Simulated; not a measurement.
# CH2B (quartet): one geometry, many settings at distance B1–H3 = 1.635 Å, part 2 of 2

Gaussian basis; the settings change from run to run. The steps go on from the part before.

**7. CCSD(T) on ROHF/cc-pVDZ**

The input, in.yaml:

```yaml
crystal:
  periodic: [false, false, false]
  atoms:
    - {symbol: B, position_ang: [0.000000, -0.119378, 0.792678]}
    - {symbol: C, position_ang: [0.000000, -0.059120, -0.732972]}
    - {symbol: H, position_ang: [0.000000, 1.238774, 1.702980]}
    - {symbol: H, position_ang: [0.000000, 0.746130, -1.470966]}
basis:
  gaussian: {orbitals: cc-pVDZ}
magnetization: {spin_polarized: false, initial_magnetization: 3}
correlation: {method: ccsd_t, electrons: outside_noble_gas}
accuracy: high
scf: {lower_state_search: off}
```

Command:

```bash
dft run in.yaml --threads 1 --pin off --events-out ev --progress --plain --max-ram 2393MiB
```

Log:

```text
Functional definition: HF
  name "HF"
  cite "Fock, Z. Phys. 61, 126 (1930) doi:10.1007/BF01340294"
  parent pbe
  exchange = exact_x
  correlation = 0
these checks for a lower state are left out or cut short: stability, starts, cluster_reference, orbital_swaps, neighbouring_geometries, increment
806 factors; integrals over basis functions are off by at most 2.6e-9 eV
mean field evaluation 1: about -1726.5080 eV, gradient 1.1e1 eV
mean field evaluation 2: about -1726.5090 eV, gradient 1.1e1 eV
mean field evaluation 4: about -1728.0909 eV, gradient 1.6e0 eV
mean field evaluation 8: about -1728.1485 eV, gradient 7.9e-4 eV
mean field -1728.14854637 eV, -63.5082876979 hartree, gradient 2.3e-8 eV, S^2 3.750000; 0 other end points of the search recorded, 0 dependent functions left out
2 core orbitals not correlated: weight in the atoms' cores, before any rotation towards them, 1.000 or more for the frozen orbitals, at most 0.000 for the correlated occupied ones
reference -1728.14854637 eV, -63.5082876979 hartree; 6, 3 occupied and 30, 33 virtual orbitals, 806 factors
second order -3.98421973 eV of doubles, -0.08581686 eV of singles
cycle   1  -4.71055119 eV  change   -6.4e-1 eV  update   6.5e-2
cycle   2  -4.97084465 eV  change   -2.6e-1 eV  update   2.9e-2
cycle   3  -5.00063792 eV  change   -3.0e-2 eV  update   1.3e-2
cycle   4  -5.00236936 eV  change   -1.7e-3 eV  update   6.6e-3
cycle   5  -5.00498806 eV  change   -2.6e-3 eV  update   3.7e-3
cycle   6  -5.00619651 eV  change   -1.2e-3 eV  update   1.5e-3
cycle   7  -5.00654647 eV  change   -3.5e-4 eV  update   6.4e-4
cycle   8  -5.00665747 eV  change   -1.1e-4 eV  update   2.9e-4
cycle   9  -5.00661273 eV  change    4.5e-5 eV  update   1.2e-4
cycle  10  -5.00664047 eV  change   -2.8e-5 eV  update   4.9e-5
cycle  11  -5.00664989 eV  change   -9.4e-6 eV  update   2.1e-5
cycle  12  -5.00665043 eV  change   -5.5e-7 eV  update   9.3e-6
cycle  13  -5.00664450 eV  change    5.9e-6 eV  update   4.2e-6
cycle  14  -5.00664217 eV  change    2.3e-6 eV  update   1.8e-6
cycle  15  -5.00664231 eV  change   -1.4e-7 eV  update   7.7e-7
cycle  16  -5.00664251 eV  change   -2.0e-7 eV  update   2.9e-7
cycle  17  -5.00664254 eV  change   -3.3e-8 eV  update   1.2e-7
cycle  18  -5.00664253 eV  change    1.3e-8 eV  update   5.5e-8
cycle  19  -5.00664254 eV  change   -5.7e-9 eV  update   3.1e-8
cycle  20  -5.00664253 eV  change    8.0e-9 eV  update   2.3e-8
cycle  21  -5.00664243 eV  change    9.5e-8 eV  update   7.4e-8
cycle  22  -5.00664240 eV  change    3.2e-8 eV  update   2.8e-8
cycle  23  -5.00664239 eV  change    1.2e-8 eV  update   1.1e-8
cycle  24  -5.00664238 eV  change    5.7e-9 eV  update   4.9e-9
cycle  25  -5.00664238 eV  change    1.7e-9 eV  update   1.9e-9
cycle  26  -5.00664238 eV  change   4.3e-10 eV  update  8.4e-10
perturbative correction -0.13809168 eV, -0.0050747755 hartree
Total energy: -1733.29328043 eV, -63.6973531873 hartree
Checks for a lower state left out: stability, starts, cluster_reference, orbital_swaps, neighbouring_geometries, increment
```

Run time: 1 s. Hardware: 1 thread of Arm Neoverse V2, shared host.

From the report: correlation -5.1447 eV; T1 0.029; largest double amplitude 0.05.

**8. NEVPT2(3,5)/cc-pVDZ**

Edit in.yaml of step 7 so:

```diff
@@ -10,4 +10,3 @@
 magnetization: {spin_polarized: false, initial_magnetization: 3}
-correlation: {method: ccsd_t, electrons: outside_noble_gas}
-accuracy: high
-scf: {lower_state_search: off}
+correlation: {method: sc_nevpt2, electrons: all, active_space: {window: {electrons: 3, orbitals: 5}}}
+output: {forces: true}
```

The command is unchanged.

Log:

```text
Functional definition: HF
  name "HF"
  cite "Fock, Z. Phys. 61, 126 (1930) doi:10.1007/BF01340294"
  parent pbe
  exchange = exact_x
  correlation = 0
354 factors; integrals over basis functions are off by at most 9.5e-4 eV
mean field evaluation 1: about -1726.5080 eV, gradient 1.1e1 eV
mean field evaluation 2: about -1726.5090 eV, gradient 1.1e1 eV
mean field evaluation 4: about -1728.0909 eV, gradient 1.6e0 eV
mean field evaluation 8: about -1728.1485 eV, gradient 7.9e-4 eV
mean field -1728.14853196 eV, -63.5082871683 hartree, gradient 2.3e-6 eV, S^2 3.750000; 0 other end points of the search recorded, 0 dependent functions left out
reference -1728.14853196 eV, -63.5082871683 hartree; 8, 5 occupied and 30, 33 virtual orbitals, 354 factors
state -1728.27927234 eV, -63.5130917889 hartree
state -1728.27927234 eV, -63.5130917889 hartree; corrected -1732.27110074 eV, -63.6597887768 hartree
the calculation of the forces begins
Total energy: -1732.27110074 eV, -63.6597887768 hartree
Atom 0 at     0.000000    -0.119378     0.792678 Å, force    -0.000000     2.899042     2.502780 eV/Å
Atom 1 at     0.000000    -0.059120    -0.732972 Å, force     0.000000     0.076436    -0.028047 eV/Å
Atom 2 at     0.000000     1.238774     1.702980 Å, force     0.000000    -3.112822    -2.268430 eV/Å
Atom 3 at     0.000000     0.746130    -1.470966 Å, force     0.000000     0.137344    -0.206303 eV/Å
Dipole moment:     0.000000     0.076992    -0.325765 e Å
```

It took 0.42 s on 1 thread of Arm Neoverse V2, shared host.

From the report: 6 determinants; active occupations 1.00, 1.00, 1.00, 0.00, 0.00.

**9. CCSD/cc-pVDZ**

Edit in.yaml of step 8 so:

```diff
@@ -10,3 +10,5 @@
 magnetization: {spin_polarized: false, initial_magnetization: 3}
-correlation: {method: sc_nevpt2, electrons: all, active_space: {window: {electrons: 3, orbitals: 5}}}
-output: {forces: true}
+hamiltonian: {xc: {name: r2SCAN}}
+correlation: {method: ccsd, electrons: valence, diis_vectors: 4}
+accuracy: high
+scf: {lower_state_search: light}
```

Launched as before.

Log:

```text
Functional definition: r2SCAN
  name "r2SCAN"
  cite "Furness, Kaplan, Ning, Perdew & Sun, J. Phys. Chem. Lett. 11, 8208 (2020) doi:10.1021/acs.jpclett.0c02405"
  cite "Furness, Kaplan, Ning, Perdew & Sun, J. Phys. Chem. Lett. 11, 9248 (2020) doi:10.1021/acs.jpclett.0c03077"
  parent r2scan
  parameter k0 = 0.174
  parameter k1 = 0.065
  parameter a1 = 4.9479
  exchange = r2scan_x(k0 = k0, k1 = k1, a1 = a1)
  correlation = r2scan_c
806 factors; integrals over basis functions are off by at most 2.6e-9 eV
mean field evaluation 1: about -1736.4560 eV, gradient 1.7e1 eV
mean field evaluation 2: about -1736.4536 eV, gradient 1.7e1 eV
mean field evaluation 4: about -1737.3779 eV, gradient 5.1e0 eV
mean field evaluation 8: about -1737.5770 eV, gradient 1.6e-1 eV
mean field evaluation 16: about -1737.5773 eV, gradient 8.3e-6 eV
mean field -1737.57725142 eV, -63.8547862176 hartree, gradient 3.5e-8 eV, S^2 3.750000; 0 other end points of the search recorded, 0 dependent functions left out
mean field evaluation 32: about -1728.3144 eV, gradient 2.7e-3 eV
2 core orbitals not correlated: weight in the atoms' cores, before any rotation towards them, 1.000 or more for the frozen orbitals, at most 0.000 for the correlated occupied ones
reference -1727.83334563 eV, -63.4967042842 hartree; 6, 3 occupied and 30, 33 virtual orbitals, 806 factors
second order -4.26576473 eV of doubles, -0.27702306 eV of singles
cycle   1  -5.04893735 eV  change   -5.0e-1 eV  update   5.9e-2
cycle   2  -5.23891744 eV  change   -1.9e-1 eV  update   2.3e-2
cycle   3  -5.28458554 eV  change   -4.6e-2 eV  update   9.9e-3
cycle   4  -5.28691956 eV  change   -2.3e-3 eV  update   3.6e-3
cycle   5  -5.28679529 eV  change    1.2e-4 eV  update   1.4e-3
cycle   6  -5.28657317 eV  change    2.2e-4 eV  update   6.8e-4
cycle   7  -5.28688489 eV  change   -3.1e-4 eV  update   3.4e-4
cycle   8  -5.28683339 eV  change    5.2e-5 eV  update   1.6e-4
cycle   9  -5.28686779 eV  change   -3.4e-5 eV  update   6.8e-5
cycle  10  -5.28683831 eV  change    2.9e-5 eV  update   3.8e-5
cycle  11  -5.28683113 eV  change    7.2e-6 eV  update   1.8e-5
cycle  12  -5.28682506 eV  change    6.1e-6 eV  update   9.2e-6
cycle  13  -5.28682437 eV  change    6.9e-7 eV  update   3.9e-6
cycle  14  -5.28682581 eV  change   -1.4e-6 eV  update   2.0e-6
cycle  15  -5.28682614 eV  change   -3.3e-7 eV  update   9.7e-7
cycle  16  -5.28682653 eV  change   -3.9e-7 eV  update   4.3e-7
cycle  17  -5.28682634 eV  change    1.9e-7 eV  update   1.7e-7
cycle  18  -5.28682623 eV  change    1.1e-7 eV  update   8.5e-8
cycle  19  -5.28682619 eV  change    3.9e-8 eV  update   4.4e-8
cycle  20  -5.28682618 eV  change    1.1e-8 eV  update   2.8e-8
cycle  21  -5.28682618 eV  change  -3.6e-10 eV  update   2.2e-8
cycle  22  -5.28682609 eV  change    9.1e-8 eV  update   6.7e-8
cycle  23  -5.28682609 eV  change   -3.6e-9 eV  update   2.3e-8
cycle  24  -5.28682609 eV  change    1.6e-9 eV  update   1.0e-8
cycle  25  -5.28682610 eV  change   -4.4e-9 eV  update   5.6e-9
cycle  26  -5.28682610 eV  change   5.3e-10 eV  update   2.8e-9
cycle  27  -5.28682610 eV  change  -3.5e-10 eV  update   1.1e-9
cycle  28  -5.28682610 eV  change  -4.0e-11 eV  update  5.1e-10
Total energy: -1733.12017172 eV, -63.6909915598 hartree
```

Run time: 4 s. Hardware: 1 thread of Arm Neoverse V2, shared host.

From the report: correlation -5.2868 eV; T1 0.022; largest double amplitude 0.05. The orbitals are Kohn-Sham ones, so correlation energy and T1 don't compare with those on Hartree-Fock orbitals.

**10. BCCD/cc-pVDZ**

The input, in.yaml:

```yaml
crystal:
  periodic: [false, false, false]
  atoms:
    - {symbol: B, position_ang: [0.000000, -0.119378, 0.792678]}
    - {symbol: C, position_ang: [0.000000, -0.059120, -0.732972]}
    - {symbol: H, position_ang: [0.000000, 1.238774, 1.702980]}
    - {symbol: H, position_ang: [0.000000, 0.746130, -1.470966]}
basis:
  gaussian: {orbitals: cc-pVDZ, point_charges: [{charge: -1.00, position_ang: [2.633, 0.564, -0.380]}]}
magnetization: {spin_polarized: true, initial_magnetization: 3}
hamiltonian: {xc: {name: r2SCAN}}
correlation: {method: bccd, electrons: outside_noble_gas}
output: {forces: true}
```

The command is unchanged.

Log:

```text
Functional definition: r2SCAN
  name "r2SCAN"
  cite "Furness, Kaplan, Ning, Perdew & Sun, J. Phys. Chem. Lett. 11, 8208 (2020) doi:10.1021/acs.jpclett.0c02405"
  cite "Furness, Kaplan, Ning, Perdew & Sun, J. Phys. Chem. Lett. 11, 9248 (2020) doi:10.1021/acs.jpclett.0c03077"
  parent r2scan
  parameter k0 = 0.174
  parameter k1 = 0.065
  parameter a1 = 4.9479
  exchange = r2scan_x(k0 = k0, k1 = k1, a1 = a1)
  correlation = r2scan_c
354 factors; integrals over basis functions are off by at most 9.5e-4 eV
mean field evaluation 1: about -1737.0809 eV, gradient 1.3e1 eV
mean field evaluation 2: about -1737.0787 eV, gradient 1.3e1 eV
mean field evaluation 4: about -1738.0615 eV, gradient 3.2e0 eV
mean field evaluation 8: about -1738.1480 eV, gradient 8.1e-2 eV
mean field evaluation 16: about -1738.1481 eV, gradient 8.1e-5 eV
mean field -1738.14806496 eV, -63.8757632283 hartree, gradient 4.6e-6 eV, S^2 3.761675; 0 other end points of the search recorded, 0 dependent functions left out
2 core orbitals not correlated: weight in the atoms' cores, before any rotation towards them, 1.000 or more for the frozen orbitals, at most 0.000 for the correlated occupied ones
reference -1728.48134767 eV, -63.5205179201 hartree; 6, 3 occupied and 30, 33 virtual orbitals, 354 factors
second order -4.18153557 eV of doubles, -0.18103161 eV of singles
cycle   1  -4.87897606 eV  change   -5.2e-1 eV  update   5.9e-2
cycle   2  -5.06633296 eV  change   -1.9e-1 eV  update   2.3e-2
cycle   3  -5.11556140 eV  change   -4.9e-2 eV  update   1.0e-2
cycle   4  -5.11730569 eV  change   -1.7e-3 eV  update   4.1e-3
cycle   5  -5.11691477 eV  change    3.9e-4 eV  update   1.5e-3
cycle   6  -5.11702680 eV  change   -1.1e-4 eV  update   6.9e-4
cycle   7  -5.11700836 eV  change    1.8e-5 eV  update   2.8e-4
cycle   8  -5.11703228 eV  change   -2.4e-5 eV  update   1.0e-4
cycle   9  -5.11701571 eV  change    1.7e-5 eV  update   4.3e-5
cycle  10  -5.11701022 eV  change    5.5e-6 eV  update   2.0e-5
cycle  11  -5.11700775 eV  change    2.5e-6 eV  update   1.0e-5
cycle  12  -5.11700824 eV  change   -4.9e-7 eV  update   4.7e-6
cycle  13  -5.11700663 eV  change    1.6e-6 eV  update   2.1e-6
cycle  14  -5.11700546 eV  change    1.2e-6 eV  update   1.0e-6
the calculation of the forces begins
Total energy: -1733.59835313 eV, -63.7085644023 hartree
Atom 0 at     0.000000    -0.119378     0.792678 Å, force     0.441374     2.615692     1.798858 eV/Å
Atom 1 at     0.000000    -0.059120    -0.732972 Å, force    -0.074426    -0.065875     0.217550 eV/Å
Atom 2 at     0.000000     1.238774     1.702980 Å, force    -0.126171    -2.641058    -1.826236 eV/Å
Atom 3 at     0.000000     0.746130    -1.470966 Å, force     0.252394     0.203060    -0.192336 eV/Å
Dipole moment:     0.235801     0.070890    -0.424784 e Å
```

It took 3.6 s on 1 thread of Arm Neoverse V2, shared host.

From the report: ⟨S²⟩ of the determinant 3.762 (pure quartet: 3.75); correlation -5.1170 eV; largest double amplitude 0.05.

**11. The runs in one table**

Where basis and cores are those of an earlier UCCSDT(Q)/cc-pVDZ run (-1733.3374 eV), and the state is the same kind, the miss against it is given.

```
                                                   level         correlated  functions  energy (eV)  from UCCSDT(Q) (meV)    time
              MP2 on ROHF/STO-3G (beside a point charge)  outside noble gas         12   -1706.6775                        0.09 s
                                     CCSD on ROHF/STO-3G  outside noble gas         12   -1707.5357                        0.18 s
                                    CCSD on UHF/def2-SVP            valence         38   -1731.5686                         1.6 s
                                           HF/def2-mTZVP                            44   -1728.5119                        0.18 s
                                    CASSCF(7,5)/def2-SVP                            38   -1726.6376                         0.6 s
                                 CCSD(T) on ROHF/cc-pVDZ  outside noble gas         38   -1733.2933                  44.1     1 s
                                     NEVPT2(3,5)/cc-pVDZ                all         38   -1732.2711                        0.42 s
                       CCSD/cc-pVDZ (on r2SCAN orbitals)            valence         38   -1733.1202                 217.3     4 s
BCCD/cc-pVDZ (beside a point charge, on r2SCAN orbitals)  outside noble gas         38   -1733.5984                         3.6 s
```

**12. What came out**

The summary covers parts 1 to 2.

```
quantity                                               value
    runs                                                   9
quickest  MP2 on ROHF/STO-3G (beside a point charge), 0.09 s
 slowest              CCSD/cc-pVDZ (on r2SCAN orbitals), 4 s
```

Total energies in different bases, with other cores or another treatment of relativity can't be set against each other. CCSD/cc-pVDZ (on r2SCAN orbitals) took 44 times as long as MP2 on ROHF/STO-3G (beside a point charge); the jobs differ in more than the method. Among the correlated runs with a miss given, it spans +44 to +217 meV. Cores frozen from Kohn-Sham orbitals shift the total energy.
